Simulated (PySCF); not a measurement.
The 12-electron isoelectronic series, spin-free X2C

Calculated with PySCF 2.14 from differences of total energies of unrestricted determinants, without spin-orbit coupling. Each ion has its own even-tempered basis scaled to its charge (22s14p6d6f for the first); frozen: 1s2. Ionisation energies in eV, correlation energies of the ion in mhartree.

```json
{"ion": "Mg", "configuration": "[Ne] 3s2 (1S)", "UHF": "6.616", "LDA": "7.733", "PBE": "7.623", "PBE0": "7.552", "r2SCAN": "7.381", "MP2 (outer shells)": "7.408", "CCSD (outer shells)": "n/a", "E_corr MP2": "-322.9", "E_corr CCSD(T)": "n/a", "NIST (with spin-orbit, Breit and QED)": "7.646"}
{"ion": "Ca⁸⁺", "configuration": "[Ne] 3s2 (1S)", "UHF": "186.25", "LDA": "188.56", "PBE": "188.55", "PBE0": "188.24", "r2SCAN": "187.20", "MP2 (outer shells)": "188.08", "CCSD (outer shells)": "188.45", "E_corr MP2": "-373.1", "E_corr CCSD(T)": "-392.9", "NIST (with spin-orbit, Breit and QED)": "188.54 ± 0.06 (s)"}
{"ion": "Ni¹⁶⁺", "configuration": "[Ne] 3s2 (1S)", "UHF": "566.81", "LDA": "569.75", "PBE": "570.13", "PBE0": "569.58", "r2SCAN": "567.56", "MP2 (outer shells)": "569.22", "CCSD (outer shells)": "569.78", "E_corr MP2": "-402.7", "E_corr CCSD(T)": "-428.1", "NIST (with spin-orbit, Breit and QED)": "571.07 ± 0.12 (s)"}
{"ion": "Kr²⁴⁺", "configuration": "[Ne] 3s2 (1S)", "UHF": "1149.8", "LDA": "1153.2", "PBE": "1154.1", "PBE0": "1153.3", "r2SCAN": "1150.3", "MP2 (outer shells)": "1152.7", "CCSD (outer shells)": "1153.4", "E_corr MP2": "-426.1", "E_corr CCSD(T)": "-455.1", "NIST (with spin-orbit, Breit and QED)": "1155 ± 1.6 (s)"}
{"ion": "Rh³³⁺", "configuration": "[Ne] 3s2 (1S)", "UHF": "2056.4", "LDA": "2060.3", "PBE": "2061.9", "PBE0": "2060.8", "r2SCAN": "2056.7", "MP2 (outer shells)": "2059.7", "CCSD (outer shells)": "2060.4", "E_corr MP2": "-445.3", "E_corr CCSD(T)": "-475.1", "NIST (with spin-orbit, Breit and QED)": "2063 ± 3 (s)"}
{"ion": "I⁴¹⁺", "configuration": "[Ne] 3s2 (1S)", "UHF": "3096.8", "LDA": "3101.1", "PBE": "3103.3", "PBE0": "3102.0", "r2SCAN": "3096.8", "MP2 (outer shells)": "3100.3", "CCSD (outer shells)": "3100.9", "E_corr MP2": "-459.5", "E_corr CCSD(T)": "-486.5", "NIST (with spin-orbit, Breit and QED)": "3096 ± 4 (t)"}
{"ion": "Pm⁴⁹⁺", "configuration": "[Ne] 3s2 (1S)", "UHF": "4373.0", "LDA": "4377.6", "PBE": "4380.7", "PBE0": "4379.0", "r2SCAN": "4372.8", "MP2 (outer shells)": "4376.5", "CCSD (outer shells)": "4377.1", "E_corr MP2": "-469.3", "E_corr CCSD(T)": "-491.8", "NIST (with spin-orbit, Breit and QED)": "4371 ± 4 (t)"}
{"ion": "Tm⁵⁷⁺", "configuration": "[Ne] 3s2 (1S)", "UHF": "5904.0", "LDA": "5908.9", "PBE": "5912.8", "PBE0": "5910.9", "r2SCAN": "5903.5", "MP2 (outer shells)": "5907.4", "CCSD (outer shells)": "5907.9", "E_corr MP2": "-476.7", "E_corr CCSD(T)": "-494.3", "NIST (with spin-orbit, Breit and QED)": "5901 ± 6 (t)"}
{"ion": "Ir⁶⁵⁺", "configuration": "[Ne] 3s2 (1S)", "UHF": "7715.5", "LDA": "7720.7", "PBE": "7725.7", "PBE0": "7723.4", "r2SCAN": "7714.9", "MP2 (outer shells)": "7718.8", "CCSD (outer shells)": "7719.1", "E_corr MP2": "-483.4", "E_corr CCSD(T)": "-496.2", "NIST (with spin-orbit, Breit and QED)": "7710 ± 30 (t)"}
{"ion": "At⁷³⁺", "configuration": "[Ne] 3s2 (1S)", "UHF": "9842.8", "LDA": "9848.3", "PBE": "9854.6", "PBE0": "9851.9", "r2SCAN": "9842.2", "MP2 (outer shells)": "9846.0", "CCSD (outer shells)": "9846.2", "E_corr MP2": "-490.0", "E_corr CCSD(T)": "-499.0", "NIST (with spin-orbit, Breit and QED)": "9830 ± 90 (t)"}
{"ion": "Np⁸¹⁺", "configuration": "[Ne] 3s2 (1S)", "UHF": "12333.6", "LDA": "12339.4", "PBE": "12347.2", "PBE0": "12344.1", "r2SCAN": "12333.2", "MP2 (outer shells)": "12336.7", "CCSD (outer shells)": "12336.8", "E_corr MP2": "-500.1", "E_corr CCSD(T)": "-506.1", "NIST (with spin-orbit, Breit and QED)": "12320 ± 160 (t)"}
{"ion": "Md⁸⁹⁺", "configuration": "[Ne] 3s2 (1S)", "UHF": "15254.5", "LDA": "15260.5", "PBE": "15270.3", "PBE0": "15266.6", "r2SCAN": "15254.5", "MP2 (outer shells)": "15257.4", "CCSD (outer shells)": "15257.5", "E_corr MP2": "-513.0", "E_corr CCSD(T)": "-516.9", "NIST (with spin-orbit, Breit and QED)": "15200 ± 300 (t)"}
{"ion": "Mt⁹⁷⁺", "configuration": "[Ne] 3s2 (1S)", "UHF": "18703.2", "LDA": "18709.3", "PBE": "18721.9", "PBE0": "18717.5", "r2SCAN": "18704.2", "MP2 (outer shells)": "18706.1", "CCSD (outer shells)": "18706.1", "E_corr MP2": "-531.8", "E_corr CCSD(T)": "-534.1", "NIST (with spin-orbit, Breit and QED)": "18700 ± 400 (t)"}
```

Each ion has its own basis, so a series isn't perfectly smooth.

NIST values marked (s) are semi-empirical, (t) theoretical. Open shells are high-spin determinants of the terms that Hund's rules give.
